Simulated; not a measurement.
**C4H5ClO: reading failed and doubtful runs**

3 inputs were typed for C4H5ClO. Each is run as it stands; the log then has to tell whether the result can be used.

Program: an electronic-structure code, Gaussian basis. Level of theory: the settings change from run to run. These are calculated values, not measurements.

### Step 1. The molecule

The geometry comes from an earlier relaxation with PBE0-D4 in a triple-zeta def2 set; it is a stationary point, not always the lowest conformer.

SMILES `C=C(C)C(=O)Cl`, 11 atoms, charge 0, spin multiplicity 1.

Atoms are counted from 1 here; the program's logs count them from 0.

Bond lengths: C1–C2 1.333 Å, C1–H7 1.084 Å, C1–H8 1.083 Å, C2–C3 1.492 Å, C2–C4 1.488 Å, C3–H9 1.092 Å, C3–H10 1.092 Å, C3–H11 1.090 Å, C4–O5 1.184 Å, C4–Cl6 1.789 Å. Angles: C2–C1–H7 120.9°, C2–C1–H8 120.8°, H7–C1–H8 118.3°, C1–C2–C3 123.7°, C1–C2–C4 115.4°, C3–C2–C4 120.9°, C2–C3–H9 111.3°, C2–C3–H10 111.3°, C2–C3–H11 109.9°, H9–C3–H10 106.8°, H9–C3–H11 108.6°, H10–C3–H11 108.6°, C2–C4–O5 126.9°, C2–C4–Cl6 113.9°, O5–C4–Cl6 119.3°.

### Step 2. Try 1

Input file in.yaml:

```yaml
crystal:
  periodic: [false, false, false]
  atoms:
    - {symbol: C, position_ang: [-0.482697, -1.246350, -0.718714]}
    - {symbol: C, position_ang: [-0.110105, -0.114919, -0.121336]}
    - {symbol: C, position_ang: [1.019023, -0.023903, 0.849261]}
    - {symbol: C, position_ang: [-0.903964, 1.090674, -0.484320]}
    - {symbol: O, position_ang: [-1.815742, 1.139941, -1.237424]}
    - {symbol: Cl, position_ang: [-0.369371, 2.585299, 0.340731]}
    - {symbol: H, position_ang: [0.034115, -2.177740, -0.519373]}
    - {symbol: H, position_ang: [-1.310494, -1.258615, -1.416494]}
    - {symbol: H, position_ang: [0.679290, 0.339857, 1.821275]}
    - {symbol: H, position_ang: [1.786353, 0.671350, 0.502300]}
    - {symbol: H, position_ang: [1.473593, -1.005595, 0.984082]}
basis:
  gaussian: {orbitals: 6-31G, point_charges: [{charge: 0.50, position_ang: [5.574, -0.591, 0.818]}]}
total_charge: -1
magnetization: {spin_polarized: true, initial_magnetization: 1}
hamiltonian: {xc: {name: PBE}, dispersion: d4}
scf: {max_iter: 3}
output: {forces: true}
```

Launch:

```bash
> dft run in.yaml --threads 4 --pin off --events-out ev --progress --plain --max-ram 10444MiB
```

Standard output:

```text
Error: invalid value for `basis.gaussian`: such a run doesn't read scf.max_iter; remove what it names
```

Wall time 0.05 s (4 threads of Intel Xeon Platinum 8488C, shared host).

What is wrong: The program refused the input. The input holds a key that doesn't belong there. It also asks for charge -1 and multiplicity 2, another species or state than the molecule above. Fix: remove the key, or spell it as the input reference has it, and remove the point charge, and set charge and spin to those of the species named.

### Step 3. Try 2

Input file in.yaml:

```yaml
crystal:
  periodic: [false, false, false]
  atoms:
    - {symbol: C, position_ang: [-0.482697, -1.246350, -0.718714]}
    - {symbol: C, position_ang: [-0.110105, -0.114919, -0.121336]}
    - {symbol: C, position_ang: [1.019023, -0.023903, 0.849261]}
    - {symbol: C, position_ang: [-0.903964, 1.090674, -0.484320]}
    - {symbol: O, position_ang: [-1.815742, 1.139941, -1.237424]}
    - {symbol: Cl, position_ang: [-0.369371, 2.585299, 0.340731]}
    - {symbol: H, position_ang: [0.034115, -2.177740, -0.519373]}
    - {symbol: H, position_ang: [-1.310494, -1.258615, -1.416494]}
    - {symbol: H, position_ang: [0.679290, 0.339857, 1.821275]}
    - {symbol: H, position_ang: [1.786353, 0.671350, 0.502300]}
    - {symbol: H, position_ang: [1.473593, -1.005595, 0.984082]}
basis:
  gaussian: {orbitals: STO-3G, final_grid: {core_spheres: 1, valence_spheres: 1, degree: 5}}
hamiltonian: {xc: {name: PBE}}
```

Launched as before.

Standard output:

```text
Functional definition: PBE
  name "PBE"
  cite "Perdew, Burke & Ernzerhof, Phys. Rev. Lett. 77, 3865 (1996) doi:10.1103/PhysRevLett.77.3865"
  parent pbe
  parameter kappa = 0.804
  parameter beta = 0.06672455060314922
  exchange = pbe_x(kappa = kappa, mu = beta*pi^2/3)
  correlation = pbe_c(beta = beta)
525 factors; integrals over basis functions are off by at most 3.1e-5 eV
mean field evaluation 1: about -18567.1943 eV, gradient 2.7e1 eV
mean field evaluation 2: about -18557.4431 eV, gradient 7.1e1 eV
mean field evaluation 4: about -18569.2972 eV, gradient 3.3e0 eV
mean field evaluation 8: about -18536.8724 eV, gradient 2.0e1 eV
mean field evaluation 16: about -18538.1638 eV, gradient 1.7e-4 eV
mean field -18538.16383205 eV, -681.2649552091 hartree, gradient 2.5e-5 eV, S^2 0.000000; 0 other end points of the search recorded, 0 dependent functions left out
reference -18538.16383316 eV, -681.2649552498 hartree; 27, 27 occupied and 12, 12 virtual orbitals, 525 factors
Total energy: -18538.16383316 eV, -681.2649552498 hartree
```

It took 0.2 s on 4 threads of Intel Xeon Platinum 8488C, shared host.

**Diagnosis.** The run converged, but a converged run isn't a right one. The integration grid is far too coarse. The minimal basis stays a large error of its own. Its energy carries the error of the grid. To mend it, drop final_grid and take the default grid.

### Step 4. Try 3

Input file in.yaml:

```yaml
crystal:
  periodic: [false, false, false]
  atoms:
    - {symbol: C, position_ang: [-0.463390, -1.196496, -0.689965]}
    - {symbol: C, position_ang: [-0.105701, -0.110323, -0.116482]}
    - {symbol: C, position_ang: [0.978262, -0.022947, 0.815291]}
    - {symbol: C, position_ang: [-0.867806, 1.047047, -0.464947]}
    - {symbol: O, position_ang: [-1.743112, 1.094343, -1.187927]}
    - {symbol: Cl, position_ang: [-0.354596, 2.481887, 0.327102]}
    - {symbol: H, position_ang: [0.032750, -2.090630, -0.498598]}
    - {symbol: H, position_ang: [-1.258074, -1.208270, -1.359834]}
    - {symbol: H, position_ang: [0.652119, 0.326263, 1.748424]}
    - {symbol: H, position_ang: [1.714899, 0.644496, 0.482208]}
    - {symbol: H, position_ang: [1.414649, -0.965371, 0.944719]}
basis:
  gaussian: {orbitals: LANL2DZ}
total_charge: -1
magnetization: {spin_polarized: true, initial_magnetization: 1}
hamiltonian: {xc: {name: PBE0-DH}}
```

Same command.

Standard output:

```text
Error: <dir> can't be read: No such file or directory (os error 2)
```

Wall time 0.05 s (4 threads of Intel Xeon Platinum 8488C, shared host).

**Diagnosis.** Nothing was computed: the input was turned down at the start. Its message: «<dir> can't be read: No such file or directory (os error 2)» No basis of that name is known. What to do: choose a basis that the program's library holds for every element. The input also asks for charge -1 and multiplicity 2, not those of the species named; set them back first. Its coordinates are also moved off the relaxed structure.

### Step 5. Summary

| try | level | ended | cause | time |
| --- | --- | --- | --- | --- |
| 1 | PBE/6-31G | refused | the input holds a key that doesn't belong there | 0.05 s |
| 2 | PBE/STO-3G | converged | the integration grid is far too coarse | 0.2 s |
| 3 | PBE0-DH/LANL2DZ | refused | no basis of that name is known | 0.05 s |

In words: 2 refused, 1 converged. A refusal costs next to no computing time. The dangerous case is the input that converges on a wrong geometry, charge, spin, basis or grid: often only a look at the input shows it.
